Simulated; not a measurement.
# AlBH2 (triplet): B97M-V, PBE0 over a scan of the distance B1–H3, 6-31G, part 2 of 3

Gaussian basis; 6-31G, all electrons in the functionals.

**12. B97M-V, 4.003 Å**

The input, in.yaml:

```yaml
crystal:
  periodic: [false, false, false]
  atoms:
    - {symbol: B, position_ang: [0.000000, -0.064096, 1.338133]}
    - {symbol: Al, position_ang: [0.000000, -0.064096, -0.720144]}
    - {symbol: H, position_ang: [0.000000, 3.544983, 3.069768]}
    - {symbol: H, position_ang: [0.000000, -1.141708, 1.855171]}
basis:
  gaussian: {orbitals: 6-31G}
magnetization: {spin_polarized: true, initial_magnetization: 2}
hamiltonian: {xc: {name: B97M-V}}
```

Run with:

```
$ dft run in.yaml --threads 1 --pin off --events-out ev --progress --plain --max-ram 2393MiB
```

Standard output (excerpt; [...] marks lines left out):

```text
Functional definition: B97M-V
  name "B97M-V"
  cite "Mardirossian & Head-Gordon, J. Chem. Phys. 142, 074111 (2015) doi:10.1063/1.4907719"
  cite "Becke, J. Chem. Phys. 107, 8554 (1997) doi:10.1063/1.475007"
  cite "Vydrov & Van Voorhis, J. Chem. Phys. 133, 244103 (2010) doi:10.1063/1.3521275"
  # Of w^i u^j: cxij and so on, Table III.
[...]
  gx(w, u) = cx00 + cx01*u + cx02*u^2 + (cx10 + cx11*u)*w
[...]
      + integral(e_c_pw_mod_opposite_spin*gos(b97_w_opposite, b97_u_opposite)) + vv10(b, c)
328 factors; integrals over basis functions are off by at most 2.5e-4 eV
[...]
mean field -7296.59952672 eV, -268.1450867943 hartree, gradient 8.0e-6 eV, S^2 2.213559; 13 other end points of the search recorded, 0 dependent functions left out
reference -7296.59958102 eV, -268.1450887895 hartree; 11, 9 occupied and 15, 17 virtual orbitals, 328 factors
Total energy: -7296.59958102 eV, -268.1450887895 hartree
```

Run time: 23 s. Hardware: 1 thread of Arm Neoverse V1, shared host.

From the report: ⟨S²⟩ of the determinant 2.214 (pure triplet: 2.00).

From 1.195 Å: +397.2 kJ/mol.

**13. PBE0, 0.979 Å**

The input, in.yaml:

```yaml
crystal:
  periodic: [false, false, false]
  atoms:
    - {symbol: B, position_ang: [0.000000, 0.004936, 1.371255]}
    - {symbol: Al, position_ang: [0.000000, 0.004936, -0.687022]}
    - {symbol: H, position_ang: [0.000000, 0.887596, 1.794755]}
    - {symbol: H, position_ang: [0.000000, -1.072676, 1.888293]}
basis:
  gaussian: {orbitals: 6-31G}
magnetization: {spin_polarized: true, initial_magnetization: 2}
hamiltonian: {xc: {name: PBE0}}
output: {forces: true, orbitals: {seedname: orbitals}}
```

Launched as before.

Standard output:

```text
Functional definition: PBE0
  name "PBE0"
  cite "Adamo & Barone, J. Chem. Phys. 110, 6158 (1999) doi:10.1063/1.478522"
  cite "Perdew, Burke & Ernzerhof, Phys. Rev. Lett. 77, 3865 (1996) doi:10.1103/PhysRevLett.77.3865"
  parent pbe
  parameter a = 0.25
  parameter kappa = 0.804
  parameter beta = 0.06672455060314922
  exchange = (1 - a)*pbe_x(kappa = kappa, mu = beta*pi^2/3) + a*exact_x
  correlation = pbe_c(beta = beta)
328 factors; integrals over basis functions are off by at most 2.5e-4 eV
mean field evaluation 1: about -7292.8851 eV, gradient 2.1e1 eV
mean field evaluation 2: about -7287.6690 eV, gradient 3.0e1 eV
mean field evaluation 4: about -7297.0027 eV, gradient 8.1e-1 eV
mean field evaluation 8: about -7297.0765 eV, gradient 3.9e-2 eV
mean field evaluation 16: about -7297.0766 eV, gradient 3.6e-4 eV
mean field -7297.07661453 eV, -268.1626194478 hartree, gradient 7.5e-5 eV, S^2 2.005406; 0 other end points of the search recorded, 0 dependent functions left out
the calculation of the forces begins
reference -7297.07663953 eV, -268.1626203664 hartree; 11, 9 occupied and 15, 17 virtual orbitals, 328 factors
Total energy: -7297.07663953 eV, -268.1626203664 hartree
Atom 0 at     0.000000     0.004936     1.371255 Å, force    -0.000000    -8.405602    -3.885068 eV/Å
Atom 1 at     0.000000     0.004936    -0.687022 Å, force     0.000000    -0.068914    -0.277718 eV/Å
Atom 2 at     0.000000     0.887596     1.794755 Å, force     0.000000     8.491390     4.190789 eV/Å
Atom 3 at     0.000000    -1.072676     1.888293 Å, force     0.000000    -0.016874    -0.028003 eV/Å
Dipole moment:    -0.000000     0.030564    -0.317536 e Å
```

Run time: 1.1 s. Hardware: 1 thread of Arm Neoverse V1, shared host.

From the report: ⟨S²⟩ of the determinant 2.005 (pure triplet: 2.00).

**14. PBE0, 1.097 Å**

The input, in.yaml:

```yaml
crystal:
  periodic: [false, false, false]
  atoms:
    - {symbol: B, position_ang: [0.000000, 0.002242, 1.369962]}
    - {symbol: Al, position_ang: [0.000000, 0.002242, -0.688315]}
    - {symbol: H, position_ang: [0.000000, 0.991290, 1.844507]}
    - {symbol: H, position_ang: [0.000000, -1.075370, 1.887000]}
basis:
  gaussian: {orbitals: 6-31G}
magnetization: {spin_polarized: true, initial_magnetization: 2}
hamiltonian: {xc: {name: PBE0}}
output: {forces: true, orbitals: {seedname: orbitals}}
```

The command is unchanged.

Standard output:

```text
Functional definition: PBE0
  name "PBE0"
  cite "Adamo & Barone, J. Chem. Phys. 110, 6158 (1999) doi:10.1063/1.478522"
  cite "Perdew, Burke & Ernzerhof, Phys. Rev. Lett. 77, 3865 (1996) doi:10.1103/PhysRevLett.77.3865"
  parent pbe
  parameter a = 0.25
  parameter kappa = 0.804
  parameter beta = 0.06672455060314922
  exchange = (1 - a)*pbe_x(kappa = kappa, mu = beta*pi^2/3) + a*exact_x
  correlation = pbe_c(beta = beta)
328 factors; integrals over basis functions are off by at most 2.5e-4 eV
mean field evaluation 1: about -7294.2256 eV, gradient 1.9e1 eV
mean field evaluation 2: about -7290.0730 eV, gradient 2.7e1 eV
mean field evaluation 4: about -7297.7241 eV, gradient 6.6e-1 eV
mean field evaluation 8: about -7297.7845 eV, gradient 3.7e-2 eV
mean field evaluation 16: about -7297.7846 eV, gradient 5.5e-5 eV
mean field -7297.78457095 eV, -268.1886363664 hartree, gradient 5.6e-5 eV, S^2 2.005440; 0 other end points of the search recorded, 0 dependent functions left out
the calculation of the forces begins
reference -7297.78459608 eV, -268.1886372899 hartree; 11, 9 occupied and 15, 17 virtual orbitals, 328 factors
Total energy: -7297.78459608 eV, -268.1886372899 hartree
Atom 0 at     0.000000     0.002242     1.369962 Å, force     0.000000    -2.735309    -1.199040 eV/Å
Atom 1 at     0.000000     0.002242    -0.688315 Å, force    -0.000000    -0.033611    -0.272713 eV/Å
Atom 2 at     0.000000     0.991290     1.844507 Å, force    -0.000000     2.784676     1.436358 eV/Å
Atom 3 at     0.000000    -1.075370     1.887000 Å, force    -0.000000    -0.015757     0.035395 eV/Å
Dipole moment:     0.000000     0.015233    -0.331158 e Å
```

It took 1.1 s on 1 thread of Arm Neoverse V1, shared host.

From the report: ⟨S²⟩ of the determinant 2.005 (pure triplet: 2.00).

**15. PBE0, 1.195 Å**

The input, in.yaml:

```yaml
crystal:
  periodic: [false, false, false]
  atoms:
    - {symbol: B, position_ang: [0.000000, 0.000000, 1.368886]}
    - {symbol: Al, position_ang: [0.000000, 0.000000, -0.689391]}
    - {symbol: H, position_ang: [0.000000, 1.077612, 1.885924]}
    - {symbol: H, position_ang: [0.000000, -1.077612, 1.885924]}
basis:
  gaussian: {orbitals: 6-31G}
magnetization: {spin_polarized: true, initial_magnetization: 2}
hamiltonian: {xc: {name: PBE0}}
output: {forces: true, orbitals: {seedname: orbitals}}
```

Launched as before.

Standard output:

```text
Functional definition: PBE0
  name "PBE0"
  cite "Adamo & Barone, J. Chem. Phys. 110, 6158 (1999) doi:10.1063/1.478522"
  cite "Perdew, Burke & Ernzerhof, Phys. Rev. Lett. 77, 3865 (1996) doi:10.1103/PhysRevLett.77.3865"
  parent pbe
  parameter a = 0.25
  parameter kappa = 0.804
  parameter beta = 0.06672455060314922
  exchange = (1 - a)*pbe_x(kappa = kappa, mu = beta*pi^2/3) + a*exact_x
  correlation = pbe_c(beta = beta)
328 factors; integrals over basis functions are off by at most 2.5e-4 eV
mean field evaluation 1: about -7294.7684 eV, gradient 1.8e1 eV
mean field evaluation 2: about -7291.1729 eV, gradient 2.5e1 eV
mean field evaluation 4: about -7297.8753 eV, gradient 5.7e-1 eV
mean field evaluation 8: about -7297.9281 eV, gradient 3.5e-2 eV
mean field evaluation 16: about -7297.9281 eV, gradient 1.3e-4 eV
mean field -7297.92810937 eV, -268.1939113061 hartree, gradient 3.0e-5 eV, S^2 2.005509; 0 other end points of the search recorded, 0 dependent functions left out
the calculation of the forces begins
reference -7297.92813463 eV, -268.1939122345 hartree; 11, 9 occupied and 15, 17 virtual orbitals, 328 factors
Total energy: -7297.92813463 eV, -268.1939122345 hartree
Atom 0 at     0.000000     0.000000     1.368886 Å, force     0.000000     0.000000     0.078953 eV/Å
Atom 1 at     0.000000     0.000000    -0.689391 Å, force    -0.000000    -0.000000    -0.258305 eV/Å
Atom 2 at     0.000000     1.077612     1.885924 Å, force     0.000000     0.003276     0.089676 eV/Å
Atom 3 at     0.000000    -1.077612     1.885924 Å, force    -0.000000    -0.003276     0.089676 eV/Å
Dipole moment:    -0.000000     0.000000    -0.345231 e Å
```

Run time: 1.2 s. Hardware: 1 thread of Arm Neoverse V1, shared host.

From the report: ⟨S²⟩ of the determinant 2.006 (pure triplet: 2.00).

**16. PBE0, 1.319 Å**

The input, in.yaml:

```yaml
crystal:
  periodic: [false, false, false]
  atoms:
    - {symbol: B, position_ang: [0.000000, -0.002825, 1.367531]}
    - {symbol: Al, position_ang: [0.000000, -0.002825, -0.690746]}
    - {symbol: H, position_ang: [0.000000, 1.186376, 1.938109]}
    - {symbol: H, position_ang: [0.000000, -1.080437, 1.884569]}
basis:
  gaussian: {orbitals: 6-31G}
magnetization: {spin_polarized: true, initial_magnetization: 2}
hamiltonian: {xc: {name: PBE0}}
output: {orbitals: {seedname: orbitals}}
```

Launched as before.

Standard output (excerpt; [...] marks lines left out):

```text
Functional definition: PBE0
  name "PBE0"
  cite "Adamo & Barone, J. Chem. Phys. 110, 6158 (1999) doi:10.1063/1.478522"
  cite "Perdew, Burke & Ernzerhof, Phys. Rev. Lett. 77, 3865 (1996) doi:10.1103/PhysRevLett.77.3865"
  parent pbe
[...]
328 factors; integrals over basis functions are off by at most 3.0e-4 eV
[...]
mean field -7297.78122986 eV, -268.1885135836 hartree, gradient 6.8e-5 eV, S^2 2.005642; 0 other end points of the search recorded, 0 dependent functions left out
reference -7297.78125518 eV, -268.1885145140 hartree; 11, 9 occupied and 15, 17 virtual orbitals, 328 factors
Total energy: -7297.78125518 eV, -268.1885145140 hartree
```

Run time: 1 s. Hardware: 1 thread of Arm Neoverse V1, shared host.

From the report: ⟨S²⟩ of the determinant 2.006 (pure triplet: 2.00).

From 1.195 Å: +14.2 kJ/mol.

**17. PBE0, 1.460 Å**

The input, in.yaml:

```yaml
crystal:
  periodic: [false, false, false]
  atoms:
    - {symbol: B, position_ang: [0.000000, -0.006044, 1.365986]}
    - {symbol: Al, position_ang: [0.000000, -0.006044, -0.692291]}
    - {symbol: H, position_ang: [0.000000, 1.310282, 1.997559]}
    - {symbol: H, position_ang: [0.000000, -1.083656, 1.883024]}
basis:
  gaussian: {orbitals: 6-31G}
magnetization: {spin_polarized: true, initial_magnetization: 2}
hamiltonian: {xc: {name: PBE0}}
output: {forces: true, orbitals: {seedname: orbitals}}
```

Launched as before.

Standard output:

```text
Functional definition: PBE0
  name "PBE0"
  cite "Adamo & Barone, J. Chem. Phys. 110, 6158 (1999) doi:10.1063/1.478522"
  cite "Perdew, Burke & Ernzerhof, Phys. Rev. Lett. 77, 3865 (1996) doi:10.1103/PhysRevLett.77.3865"
  parent pbe
  parameter a = 0.25
  parameter kappa = 0.804
  parameter beta = 0.06672455060314922
  exchange = (1 - a)*pbe_x(kappa = kappa, mu = beta*pi^2/3) + a*exact_x
  correlation = pbe_c(beta = beta)
328 factors; integrals over basis functions are off by at most 3.1e-4 eV
mean field evaluation 1: about -7294.9008 eV, gradient 1.6e1 eV
mean field evaluation 2: about -7292.0486 eV, gradient 2.2e1 eV
mean field evaluation 4: about -7297.3203 eV, gradient 1.1e0 eV
mean field evaluation 8: about -7297.3775 eV, gradient 1.2e-1 eV
mean field evaluation 16: about -7297.3779 eV, gradient 3.4e-4 eV
mean field -7297.37787723 eV, -268.1736906480 hartree, gradient 8.6e-5 eV, S^2 2.005843; 0 other end points of the search recorded, 0 dependent functions left out
the calculation of the forces begins
reference -7297.37790270 eV, -268.1736915839 hartree; 11, 9 occupied and 15, 17 virtual orbitals, 328 factors
Total energy: -7297.37790270 eV, -268.1736915839 hartree
Atom 0 at     0.000000    -0.006044     1.365986 Å, force    -0.000000     2.915128     1.374071 eV/Å
Atom 1 at     0.000000    -0.006044    -0.692291 Å, force     0.000000     0.101425    -0.198824 eV/Å
Atom 2 at     0.000000     1.310282     1.997559 Å, force     0.000000    -3.066078    -1.414431 eV/Å
Atom 3 at     0.000000    -1.083656     1.883024 Å, force     0.000000     0.049525     0.239185 eV/Å
Dipole moment:     0.000000    -0.050434    -0.390966 e Å
```

Wall time 1.2 s (1 thread of Arm Neoverse V1, shared host).

From the report: ⟨S²⟩ of the determinant 2.006 (pure triplet: 2.00).

From 1.195 Å: +53.1 kJ/mol.

**18. PBE0, 1.677 Å**

The input, in.yaml:

```yaml
crystal:
  periodic: [false, false, false]
  atoms:
    - {symbol: B, position_ang: [0.000000, -0.010998, 1.363609]}
    - {symbol: Al, position_ang: [0.000000, -0.010998, -0.694668]}
    - {symbol: H, position_ang: [0.000000, 1.500974, 2.089053]}
    - {symbol: H, position_ang: [0.000000, -1.088610, 1.880647]}
basis:
  gaussian: {orbitals: 6-31G}
magnetization: {spin_polarized: true, initial_magnetization: 2}
hamiltonian: {xc: {name: PBE0}}
output: {orbitals: {seedname: orbitals}}
```

Launched as before.

Standard output (excerpt; [...] marks lines left out):

```text
Functional definition: PBE0
  name "PBE0"
  cite "Adamo & Barone, J. Chem. Phys. 110, 6158 (1999) doi:10.1063/1.478522"
  cite "Perdew, Burke & Ernzerhof, Phys. Rev. Lett. 77, 3865 (1996) doi:10.1103/PhysRevLett.77.3865"
  parent pbe
[...]
328 factors; integrals over basis functions are off by at most 2.6e-4 eV
[...]
mean field -7296.57114089 eV, -268.1440436342 hartree, gradient 4.0e-5 eV, S^2 2.006190; 0 other end points of the search recorded, 0 dependent functions left out
reference -7296.57116648 eV, -268.1440445746 hartree; 11, 9 occupied and 15, 17 virtual orbitals, 328 factors
Total energy: -7296.57116648 eV, -268.1440445746 hartree
```

Wall time 0.84 s (1 thread of Arm Neoverse V1, shared host).

From the report: ⟨S²⟩ of the determinant 2.006 (pure triplet: 2.00).

From 1.195 Å: +130.9 kJ/mol.

**19. PBE0, 1.894 Å**

The input, in.yaml:

```yaml
crystal:
  periodic: [false, false, false]
  atoms:
    - {symbol: B, position_ang: [0.000000, -0.015952, 1.361233]}
    - {symbol: Al, position_ang: [0.000000, -0.015952, -0.697044]}
    - {symbol: H, position_ang: [0.000000, 1.691666, 2.180547]}
    - {symbol: H, position_ang: [0.000000, -1.093564, 1.878271]}
basis:
  gaussian: {orbitals: 6-31G}
magnetization: {spin_polarized: true, initial_magnetization: 2}
hamiltonian: {xc: {name: PBE0}}
output: {orbitals: {seedname: orbitals}}
```

The command is unchanged.

Standard output (excerpt; [...] marks lines left out):

```text
Functional definition: PBE0
  name "PBE0"
  cite "Adamo & Barone, J. Chem. Phys. 110, 6158 (1999) doi:10.1063/1.478522"
  cite "Perdew, Burke & Ernzerhof, Phys. Rev. Lett. 77, 3865 (1996) doi:10.1103/PhysRevLett.77.3865"
  parent pbe
[...]
328 factors; integrals over basis functions are off by at most 2.5e-4 eV
[...]
mean field -7295.74202370 eV, -268.1135741393 hartree, gradient 3.5e-5 eV, S^2 2.006178; 0 other end points of the search recorded, 0 dependent functions left out
reference -7295.74204933 eV, -268.1135750814 hartree; 11, 9 occupied and 15, 17 virtual orbitals, 328 factors
Total energy: -7295.74204933 eV, -268.1135750814 hartree
```

Wall time 0.84 s (1 thread of Arm Neoverse V1, shared host).

From the report: ⟨S²⟩ of the determinant 2.006 (pure triplet: 2.00).

From 1.195 Å: +210.9 kJ/mol.

(Continued in part 3 of 3.)
